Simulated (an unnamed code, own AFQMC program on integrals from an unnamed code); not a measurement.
# NHO (triplet): AFQMC on the coupled-cluster ladder at angle O2–N1–H3 = 107.9°, cc-pVDZ

How near does AFQMC come to the top of the ladder for NHO (triplet)?

Computed with the unnamed code, Gaussian basis, and an in-house AFQMC program on its integrals; all values are calculated. Level: cc-pVDZ, frozen cores.

Plan: PBE (unrestricted); r2SCAN (unrestricted); PBE0 (unrestricted); B3LYP (unrestricted); wB97M-V (unrestricted); B2PLYP (unrestricted); CCSD(T) on UHF; CCSDT(Q) on UHF; Phaseless AFQMC, CISD trial on UHF; Phaseless AFQMC, single-determinant trial on UHF; Free-projection AFQMC, CISD trial on UHF.

## (1) The geometry

The geometry derives from a PBE0/def2-TZVP stationary point (not a proven minimum). One angle is set to the value named; bond lengths are kept.

3 atoms, charge 0, spin multiplicity 3.

Atoms are counted from 1 here; the program's logs count them from 0.

Bond lengths: N1–O2 1.213 Å, N1–H3 1.028 Å. Angles: O2–N1–H3 107.9°.

## (2) PBE (unrestricted)

in.yaml reads:

```yaml
crystal:
  periodic: [false, false, false]
  atoms:
    - {symbol: N, position_ang: [0.000000, -0.189842, 0.586375]}
    - {symbol: O, position_ang: [0.000000, 0.123764, -0.585449]}
    - {symbol: H, position_ang: [0.000000, 0.673560, 1.144562]}
basis:
  gaussian: {orbitals: cc-pVDZ}
magnetization: {spin_polarized: true, initial_magnetization: 2}
hamiltonian: {xc: {name: PBE}}
output: {orbitals: {seedname: orbitals}}
```

Command:

```console
dft run in.yaml --threads 1 --pin off --events-out ev --progress --plain --max-ram 1382MiB
```

Log:

```text
Functional definition: PBE
  name "PBE"
  cite "Perdew, Burke & Ernzerhof, Phys. Rev. Lett. 77, 3865 (1996) doi:10.1103/PhysRevLett.77.3865"
  parent pbe
  parameter kappa = 0.804
  parameter beta = 0.06672455060314922
  exchange = pbe_x(kappa = kappa, mu = beta*pi^2/3)
  correlation = pbe_c(beta = beta)
391 factors; their error is unknown
mean field evaluation 1: about -3544.7861 eV, gradient 1.9e1 eV
mean field evaluation 2: about -3543.3627 eV, gradient 2.7e1 eV
mean field evaluation 4: about -3546.3765 eV, gradient 1.5e0 eV
mean field evaluation 8: about -3546.3651 eV, gradient 1.1e-2 eV
mean field -3546.36513183 eV, -130.3265147820 hartree, gradient 1.9e-5 eV, S^2 2.002601; 0 other end points of the search recorded, 0 dependent functions left out
reference -3546.36514603 eV, -130.3265153039 hartree; 9, 7 occupied and 24, 26 virtual orbitals, 391 factors
Total energy: -3546.36514603 eV, -130.3265153039 hartree
```

Run time: 0.36 s. Hardware: 1 thread of Intel Xeon 6975P-C (Granite Rapids), shared host.

From the report: ⟨S²⟩ of the determinant 2.003 (pure triplet: 2.00).

## (3) r2SCAN (unrestricted)

in.yaml: that of step 2 with these lines changed.

```diff
@@ -9,3 +9,2 @@
 magnetization: {spin_polarized: true, initial_magnetization: 2}
-hamiltonian: {xc: {name: PBE}}
-output: {orbitals: {seedname: orbitals}}
+hamiltonian: {xc: {name: r2SCAN}}
```

Launched as before.

Log:

```text
Functional definition: r2SCAN
  name "r2SCAN"
  cite "Furness, Kaplan, Ning, Perdew & Sun, J. Phys. Chem. Lett. 11, 8208 (2020) doi:10.1021/acs.jpclett.0c02405"
  cite "Furness, Kaplan, Ning, Perdew & Sun, J. Phys. Chem. Lett. 11, 9248 (2020) doi:10.1021/acs.jpclett.0c03077"
  parent r2scan
  parameter k0 = 0.174
  parameter k1 = 0.065
  parameter a1 = 4.9479
  exchange = r2scan_x(k0 = k0, k1 = k1, a1 = a1)
  correlation = r2scan_c
391 factors; their error is unknown
mean field evaluation 1: about -3547.1763 eV, gradient 1.7e1 eV
mean field evaluation 2: about -3546.8595 eV, gradient 1.9e1 eV
mean field evaluation 4: about -3548.3896 eV, gradient 1.6e0 eV
mean field evaluation 8: about -3548.3811 eV, gradient 1.9e-2 eV
mean field -3548.38113732 eV, -130.4006016175 hartree, gradient 5.4e-5 eV, S^2 2.006502; 0 other end points of the search recorded, 0 dependent functions left out
reference -3548.38114123 eV, -130.4006017610 hartree; 9, 7 occupied and 24, 26 virtual orbitals, 391 factors
Total energy: -3548.38114123 eV, -130.4006017610 hartree
```

It took 0.54 s on 1 thread of Intel Xeon 6975P-C (Granite Rapids), shared host.

From the report: ⟨S²⟩ of the determinant 2.007 (pure triplet: 2.00).

## (4) PBE0 (unrestricted)

in.yaml: that of step 3 with these lines changed.

```diff
@@ -9,2 +9,3 @@
 magnetization: {spin_polarized: true, initial_magnetization: 2}
-hamiltonian: {xc: {name: r2SCAN}}
+hamiltonian: {xc: {name: PBE0}}
+output: {orbitals: {seedname: orbitals}}
```

Launched as before.

Log:

```text
Functional definition: PBE0
  name "PBE0"
  cite "Adamo & Barone, J. Chem. Phys. 110, 6158 (1999) doi:10.1063/1.478522"
  cite "Perdew, Burke & Ernzerhof, Phys. Rev. Lett. 77, 3865 (1996) doi:10.1103/PhysRevLett.77.3865"
  parent pbe
  parameter a = 0.25
  parameter kappa = 0.804
  parameter beta = 0.06672455060314922
  exchange = (1 - a)*pbe_x(kappa = kappa, mu = beta*pi^2/3) + a*exact_x
  correlation = pbe_c(beta = beta)
309 factors; integrals over basis functions are off by at most 1.6e-3 eV
mean field evaluation 1: about -3545.4290 eV, gradient 1.4e1 eV
mean field evaluation 2: about -3545.7445 eV, gradient 1.1e1 eV
mean field evaluation 4: about -3546.2556 eV, gradient 1.6e0 eV
mean field evaluation 8: about -3546.2640 eV, gradient 4.0e-2 eV
mean field evaluation 16: about -3546.2641 eV, gradient 6.0e-5 eV
mean field -3546.26407991 eV, -130.3228011927 hartree, gradient 6.0e-5 eV, S^2 2.005945; 0 other end points of the search recorded, 0 dependent functions left out
reference -3546.26408991 eV, -130.3228015602 hartree; 9, 7 occupied and 24, 26 virtual orbitals, 309 factors
Total energy: -3546.26408991 eV, -130.3228015602 hartree
```

Run time: 0.27 s. Hardware: 1 thread of Intel Xeon 6975P-C (Granite Rapids), shared host.

From the report: ⟨S²⟩ of the determinant 2.006 (pure triplet: 2.00).

## (5) B3LYP (unrestricted)

in.yaml: that of step 4 with these lines changed.

```diff
@@ -9,3 +9,2 @@
 magnetization: {spin_polarized: true, initial_magnetization: 2}
-hamiltonian: {xc: {name: PBE0}}
-output: {orbitals: {seedname: orbitals}}
+hamiltonian: {xc: {name: B3LYP}}
```

Same command.

Log (excerpt; [...] marks lines left out):

```text
Functional definition: B3LYP
  name "B3LYP"
  cite "Stephens, Devlin, Chabalowski & Frisch, J. Phys. Chem. 98, 11623 (1994) doi:10.1021/j100096a001"
  cite "Becke, Phys. Rev. A 38, 3098 (1988) doi:10.1103/PhysRevA.38.3098"
  cite "Lee, Yang & Parr, Phys. Rev. B 37, 785 (1988) doi:10.1103/PhysRevB.37.785"
  cite "Vosko, Wilk & Nusair, Can. J. Phys. 58, 1200 (1980) doi:10.1139/p80-159"
[...]
309 factors; integrals over basis functions are off by at most 1.6e-3 eV
[...]
mean field -3550.01779765 eV, -130.4607477751 hartree, gradient 3.6e-5 eV, S^2 2.005395; 0 other end points of the search recorded, 0 dependent functions left out
reference -3550.01791156 eV, -130.4607519611 hartree; 9, 7 occupied and 24, 26 virtual orbitals, 309 factors
Total energy: -3550.01791156 eV, -130.4607519611 hartree
```

Wall time 0.33 s (1 thread of Intel Xeon 6975P-C (Granite Rapids), shared host).

From the report: ⟨S²⟩ of the determinant 2.005 (pure triplet: 2.00).

## (6) wB97M-V (unrestricted)

in.yaml: that of step 5 with these lines changed.

```diff
@@ -9,2 +9,3 @@
 magnetization: {spin_polarized: true, initial_magnetization: 2}
-hamiltonian: {xc: {name: B3LYP}}
+hamiltonian: {xc: {name: wB97M-V}}
+output: {orbitals: {seedname: orbitals}}
```

The command is unchanged.

Log (excerpt; [...] marks lines left out):

```text
Functional definition: wB97M-V
  name "wB97M-V"
  cite "Mardirossian & Head-Gordon, J. Chem. Phys. 144, 214110 (2016) doi:10.1063/1.4952647"
  cite "Becke, J. Chem. Phys. 107, 8554 (1997) doi:10.1063/1.475007"
  cite "Vydrov & Van Voorhis, J. Chem. Phys. 133, 244103 (2010) doi:10.1063/1.3521275"
  # Of w^i u^j: cxij and so on, Table III.
[...]
  gx(w, u) = 1 - cx + cx01*u + cx10*w
  gss(w, u) = css00 + css04*u^4 + css10*w + css20*w^2 + css43*w^4*u^3
  gos(w, u) = cos00 + cos10*w + (cos20 + cos21*u)*w^2 + (cos60 + cos61*u)*w^6
[...]
      + integral(e_c_pw_mod_opposite_spin*gos(b97_w_opposite, b97_u_opposite)) + vv10(b, c)
309 factors; integrals over basis functions are off by at most 1.6e-3 eV
75 factors; integrals over basis functions are off by at most 7.2e-6 eV
[...]
mean field -3548.85374145 eV, -130.4179694987 hartree, gradient 7.7e-5 eV, S^2 2.005075; 0 other end points of the search recorded, 0 dependent functions left out
reference -3548.85375727 eV, -130.4179700803 hartree; 9, 7 occupied and 24, 26 virtual orbitals, 309 factors
Total energy: -3548.85375727 eV, -130.4179700803 hartree
```

Wall time 0.93 s (1 thread of Intel Xeon 6975P-C (Granite Rapids), shared host).

From the report: ⟨S²⟩ of the determinant 2.005 (pure triplet: 2.00).

## (7) B2PLYP (unrestricted)

in.yaml: that of step 6 with these lines changed.

```diff
@@ -9,3 +9,3 @@
 magnetization: {spin_polarized: true, initial_magnetization: 2}
-hamiltonian: {xc: {name: wB97M-V}}
-output: {orbitals: {seedname: orbitals}}
+hamiltonian: {xc: {name: B2PLYP}}
+correlation: {electrons: outside_noble_gas}
```

Same command.

Log (excerpt; [...] marks lines left out):

```text
Functional definition: B2PLYP
  name "B2PLYP"
  cite "Grimme, J. Chem. Phys. 124, 034108 (2006) doi:10.1063/1.2148954"
  cite "Becke, Phys. Rev. A 38, 3098 (1988) doi:10.1103/PhysRevA.38.3098"
  cite "Lee, Yang & Parr, Phys. Rev. B 37, 785 (1988) doi:10.1103/PhysRevB.37.785"
[...]
309 factors; integrals over basis functions are off by at most 1.6e-3 eV
[...]
mean field -3544.02295472 eV, -130.2404413608 hartree, gradient 5.0e-6 eV, S^2 2.011902; 0 other end points of the search recorded, 0 dependent functions left out
2 core orbitals not correlated: weight in the atoms' cores, before any rotation towards them, 1.000 or more for the frozen orbitals, at most 0.000 for the correlated occupied ones
reference -3544.02302496 eV, -130.2404439421 hartree; 7, 5 occupied and 24, 26 virtual orbitals, 309 factors
second order -10.58608741 eV of doubles, -0.00000000 eV of singles
Total energy: -3546.88126856 eV, -130.3454824570 hartree
```

Run time: 0.36 s. Hardware: 1 thread of Intel Xeon 6975P-C (Granite Rapids), shared host.

From the report: ⟨S²⟩ of the determinant 2.012 (pure triplet: 2.00).

## (8) CCSD(T) on UHF

in.yaml: that of step 7 with these lines changed.

```diff
@@ -9,3 +9,2 @@
 magnetization: {spin_polarized: true, initial_magnetization: 2}
-hamiltonian: {xc: {name: B2PLYP}}
-correlation: {electrons: outside_noble_gas}
+correlation: {method: ccsd_t, electrons: outside_noble_gas, hamiltonian_folder: ham}
```

Launched as before.

Log (excerpt; [...] marks lines left out):

```text
Functional definition: HF
  name "HF"
  cite "Fock, Z. Phys. 61, 126 (1930) doi:10.1007/BF01340294"
  parent pbe
[...]
309 factors; integrals over basis functions are off by at most 1.6e-3 eV
[...]
mean field -3532.10238918 eV, -129.8023686574 hartree, gradient 2.2e-6 eV, S^2 2.022608; 1 other end points of the search recorded, 0 dependent functions left out
determinant -3532.10238918 eV, -129.8023686574 hartree, with singles and doubles -3541.01291951 eV, -130.1298246074 hartree
determinant -3528.67064612 eV, -129.6762544260 hartree, with singles and doubles -3536.43914777 eV, -129.9617415959 hartree
2 core orbitals not correlated: weight in the atoms' cores, before any rotation towards them, 1.000 or more for the frozen orbitals, at most 0.000 for the correlated occupied ones
reference -3532.10238918 eV, -129.8023686574 hartree; 7, 5 occupied and 24, 26 virtual orbitals, 309 factors
second order -8.28471059 eV of doubles, -0.00000000 eV of singles
cycle   1  -8.91086857 eV  change   -3.4e-4 eV  update   1.3e-3
[...]
cycle   7  -8.91178671 eV  change   -2.0e-6 eV  update   9.2e-6
perturbative correction -0.23865304 eV, -0.0087703375 hartree
Total energy: -3541.25282893 eV, -130.1386411159 hartree
```

Wall time 0.57 s (1 thread of Intel Xeon 6975P-C (Granite Rapids), shared host).

From the report: ⟨S²⟩ of the determinant 2.023 (pure triplet: 2.00); correlation -9.1504 eV; T1 0.038; largest double amplitude 0.08.

This run also writes the integrals to the folder ham.

(Continued in part 2 of 2.)
